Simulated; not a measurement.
# AlSi (quartet): trial inputs and their diagnosis at distance Si1–Al2 = 2.135 Å

2 inputs are run for AlSi (quartet) as typed; the log has to tell whether the result can be used and what must change.

Method: the settings change from run to run; program: unnamed code, Gaussian basis.

13 further runs of the same task are left out: 1 for a mislabelled method, 9 that didn't finish, 3 set aside as unsound or not needed.

### Step 1. What is computed

The geometry derives from a PBE0/def2-TZVP stationary point (not a proven minimum). One bond is set to the value named and the two fragments are kept rigid.

2 atoms, charge 0, spin multiplicity 4.

Atoms are counted from 1 here; the program's logs count them from 0.

Bond lengths: Si1–Al2 2.135 Å.

### Step 2. Input 1

File in.yaml:

```yaml
crystal:
  periodic: [false, false, false]
  atoms:
    - {symbol: Si, position_ang: [0.000000, 0.000000, 0.000000]}
    - {symbol: Al, position_ang: [0.000000, 0.000000, 2.135000]}
basis:
  gaussian: {orbitals: "6-31G*"}
magnetization: {spin_polarized: true, initial_magnetization: 7}
correlation: {method: ccsd, electrons: all}
accuracy: high
```

Started as:

```sh
$ dft run in.yaml --threads 1 --pin off --events-out ev --progress --plain --max-ram 2393MiB
```

Log (excerpt; [...] marks lines left out):

```text
Functional definition: HF
  name "HF"
  cite "Fock, Z. Phys. 61, 126 (1930) doi:10.1007/BF01340294"
  parent pbe
[...]
635 factors; integrals over basis functions are off by at most 3.1e-9 eV
[...]
mean field -14432.86737432 eV, -530.3980930575 hartree, gradient 9.0e-9 eV, S^2 15.750020; 1 other end points of the search recorded, 0 dependent functions left out
determinant -14432.86737432 eV, -530.3980930575 hartree, with singles and doubles -14434.31053379 eV, -530.4511281897 hartree
determinant -14429.55815233 eV, -530.2764813923 hartree, with singles and doubles -14431.07924778 eV, -530.3323806192 hartree
reference -14432.86737432 eV, -530.3980930575 hartree; 17, 10 occupied and 21, 28 virtual orbitals, 635 factors
second order -1.18248440 eV of doubles, -0.00000000 eV of singles
cycle   1  -1.44315299 eV  change    6.5e-6 eV  update   2.2e-5
[...]
cycle  10  -1.44314944 eV  change   5.9e-10 eV  update   1.6e-9
Total energy: -14434.31052377 eV, -530.4511278214 hartree
```

Run time: 6 s. Hardware: 1 thread of AMD EPYC, shared host.

What is wrong: The run converged, which proves nothing about the input. Far too many unpaired electrons are asked for. Its energy belongs to the state of multiplicity 8, not to the quartet that was meant. Fix: set initial_magnetization to that of the wanted state.

### Step 3. Input 2

File in.yaml:

```yaml
crystal:
  periodic: [false, false, false]
  atoms:
    - {symbol: Si, position_ang: [0.000000, 0.000000, 0.000000]}
    - {symbol: Al, position_ang: [0.000000, 0.000000, 2.135000]}
basis:
  gaussian: {orbitals: aug-cc-pVTZ}
magnetization: {spin_polarized: false, initial_magnetization: 3}
correlation: {method: ccsdtq, electrons: all}
scf: {lower_state_search: off}
output: {forces: true}
```

Same command.

Log:

```text
Functional definition: HF
  name "HF"
  cite "Fock, Z. Phys. 61, 126 (1930) doi:10.1007/BF01340294"
  parent pbe
  exchange = exact_x
  correlation = 0
these checks for a lower state are left out or cut short: starts, cluster_reference, orbital_swaps, neighbouring_geometries, increment
1095 factors; integrals over basis functions are off by at most 1.6e-7 eV
mean field evaluation 1: about -14442.5353 eV, gradient 5.2e0 eV
mean field evaluation 2: about -14442.7164 eV, gradient 5.4e0 eV
mean field evaluation 4: about -14443.0505 eV, gradient 1.1e0 eV
mean field evaluation 8: about -14443.0665 eV, gradient 2.4e-1 eV
mean field evaluation 16: about -14443.0679 eV, gradient 3.8e-6 eV
mean field -14443.06792147 eV, -530.7729562511 hartree, gradient 3.8e-6 eV, S^2 3.750000; 0 other end points of the search recorded, 0 dependent functions left out
reference -14443.06792147 eV, -530.7729562511 hartree; 15, 12 occupied and 85, 88 virtual orbitals, 1095 factors
```

Wall time 99 s (1 thread of AMD EPYC, shared host).

Diagnosis: The run was cut at its time limit. The job is too large for the time given. Cure: a smaller basis or space, or a lower level; a longer limit helps only where the log shows it near its end.

### Step 4. How the runs ended

```tsv
input	level	ended	cause	time
1	CCSD on UHF/6-31G*	converged	far too many unpaired electrons are asked for	6 s
2	CCSDTQ on ROHF/aug-cc-pVTZ	cut at its time limit	the job is too large for the time given	99 s
```

1 converged, 1 cut at its time limit. The input that converges on a wrong geometry or spin is the dangerous one: no error points at it, so geometry and ⟨S²⟩ have to be checked.
